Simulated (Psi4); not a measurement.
**CH3N (methanimine): HF/3-21G**

Aim: energy and forces of CH3N (methanimine). 

Program for the calculation: Psi4 1.11.

1 further run of the same task is left out (set aside as unsound or not needed).

### 1 The structure to begin with

CH3N has 5 atoms, charge 0, and is taken as a singlet. SMILES: `C=N`. Geometry: relaxed at PBE0-D4/def2-TZVP.

Bond lengths: C1–N2 1.261 Å, C1–H3 1.096 Å, C1–H4 1.092 Å, N2–H5 1.021 Å. Angles: C1–N2–H5 111.0°, N2–C1–H3 124.9°, N2–C1–H4 118.8°, H3–C1–H4 116.3°.

### 2 Energy and forces at HF/3-21G

ch3n.dat reads:

```
memory 1600 mb

molecule molecule1 {
  0 1
  C     -0.037200    -0.386500     0.038000
  N      0.623200     0.654300    -0.225900
  H     -1.090200    -0.400600     0.342700
  H      0.457500    -1.356900    -0.036200
  H      0.046700     1.489800    -0.118600
  units angstrom
  symmetry c1
  no_reorient
  no_com
}

set globals {
  puream true
  e_convergence 1e-09
  d_convergence 1e-08
  scf_type pk
}

energy_value, wavefunction = gradient('hf/3-21G', return_wfn=True)
oeprop(wavefunction, 'DIPOLE', 'MAYER_INDICES', 'QUADRUPOLE')
```

The run is started by

```sh
$ psi4 ch3n.dat ch3n.out -n 1
```

Q: Predict the results. Wanted: total energy; dipole moment; HOMO energy; LUMO energy; HOMO–LUMO gap; largest force on an atom.

**Answer.** As computed:

Level: HF/3-21G.

| quantity | value |
| --- | --- |
| total energy | -93.49384 Eh |
| dipole moment | 2.29 D |
| HOMO energy | -11.23 eV |
| LUMO energy | 4.78 eV |
| HOMO–LUMO gap | 16.01 eV |
| largest force on an atom | 0.739 eV/Å |

**Reading.** The largest force is 0.74 eV/Å: the shape isn't a stationary point for this species at this level. Experiment gives 2.00 D for the dipole moment (NIST CCCBDB), so the computed value is 0.29 D (14 %) too high.

**Sources of the measured values.**

From NIST CCCBDB, for the gas: dipole moment 2 D.

Run time: the Psi4 run behind this (5 atoms in its input) needed 1.4 s on one thread of AMD EPYC 9R45 (Zen 5). The host was shared with other jobs.
